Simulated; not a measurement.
With r²SCAN+D4 (plane waves, PAW), SnSe2 in the CdI2 type structure (P-3m1) relaxes to a = 3.829 Å, c = 6.285 Å. Sn has 6 nearest neighbours from 2.71 Å (octahedral); Se has 3 nearest neighbours from 2.71 Å (trigonal pyramidal). Against the elements it lies at -0.44 eV/atom, with no fitted shifts.

The Kohn–Sham gap is 0.96 eV (indirect). The screened hybrid HSE06 puts the gap at 1.30 eV. Gap from r²SCAN+D4 with spin–orbit coupling: 0.89 eV. The electron mass is 0.20, 0.45, 0.63 mₑ (principal values). The hole mass is 0.18, 1.1, 3.1 mₑ (principal values).

An equation-of-state fit gives a bulk modulus of 21.7 GPa. The relaxed-ion elastic constants in GPa are C11 = 110, C12 = 29.2, C13 = 10.9, C14 = -0.8, C33 = 24.7, C44 = 8.0. The elastic constants imply a Debye temperature near 200 K. Without the LO–TO term the highest mode at Γ lies at 251 cm⁻¹. Bader charges are Sn +1.38, Se -0.69 e.

Measured, for comparison: gap (eV) 0.98 [indirect; temperature not stated; as given in Joseph M. Gonzalez, Ivan I. Oleynik, Physical review. B. (2016), arXiv:1609.04381] against 0.96 (0.89 with spin–orbit coupling); HSE06 1.30; c (Å) 6.140 [temperature not stated; as given in Joseph M. Gonzalez, Ivan I. Oleynik, Physical review. B. (2016), arXiv:1609.04381] against 6.285; ΔH_f (eV/atom) -0.43 [room temperature; 298 K; as given in Yubo Zhang, Daniil A. Kitchaev, Julia Yang et al., npj Computational Materials (2018), doi:10.1038/s41524-018-0065-z] against -0.44. The calculation is for a static lattice.

Symmetry was held in the r²SCAN+D4 relaxation; of distortions, only those at the zone centre were tested. The references are the lowest solids computed at this level, not always the standard phases. Spin–orbit coupling is left out wherever it is not named.

Potentials: the later of the program's two PAW sets.
